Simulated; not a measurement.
Data sheet: LaCu2 (DFT)

LaCu$_{2}$:
```
LaCu2
1.0
    4.30016     0.00000     0.00000
   -2.15008     3.72405     0.00000
    0.00000     0.00000     3.86582
La Cu
1 2
Direct
  0.00000   0.00000   0.00000
  0.33333   0.66667   0.50000
  0.66667   0.33333   0.50000
```

Space group P6/mmm (No. 191); conventional cell a = b = 4.300 Å, c = 3.866 Å, α = β = 90.00°, γ = 120.00°.

Method: the unnamed program at the r²SCAN level (PAW). Geometry: relaxed at this level of theory. Other levels are named where they apply.

**Cell and energy**

```
Quantity                                                       Value
-----------------------------------------------------  -------------
Volume per atom                                             20.64 Å³
Density                                                   7.13 g/cm³
Formation energy from the elements (no fitted shifts)  -0.20 eV/atom
```

**Electronic structure**

```
Property                                                                    Result
------------------------------------  --------------------------------------------
Electronic character                                             metallic (no gap)
Density of states at the Fermi level  0.58 states/eV per atom (mean over ±0.08 eV)
Gap with spin–orbit coupling                                       none (metallic)
```

**Mechanics**

```
Property                              Result
----------------------------------  --------
Bulk modulus (Birch–Murnaghan fit)  70.3 GPa
Pressure derivative B′                   3.5
```

**Charges**

```
Property                      Value
-------------  --------------------
Bader charges  La +1.42, Cu -0.71 e
```

Measured values beside these (the calculation is for a static lattice, so differences also hold thermal and zero-point effects unless the basis says static lattice):

| quantity | measured | r²SCAN | basis and source |
|---|---|---|---|
| ΔH_f (eV/atom) | -0.17 | -0.20 | room temperature; 298 K; as given in Amanda Wang, Ryan Kingsbury, Matthew McDermott et al., Scientific Reports (2021), doi:10.1038/s41598-021-94550-5 |

The workflow started from an entry of the Crystallography Open Database (COD). Whether it is the stable phase at ambient conditions was not checked. Symmetry was held in the r²SCAN relaxation; its stability against distortions is not shown here. The run is not spin-polarised. Axis ratios of metals converge slowly with the k-mesh, so a and c are less sure than the volume. The references are the lowest solids computed at this level, not always the standard phases. Scalar-relativistic: spin–orbit coupling is off unless named, which matters more the heavier the elements.

Potentials: the later of the program's two PAW sets.
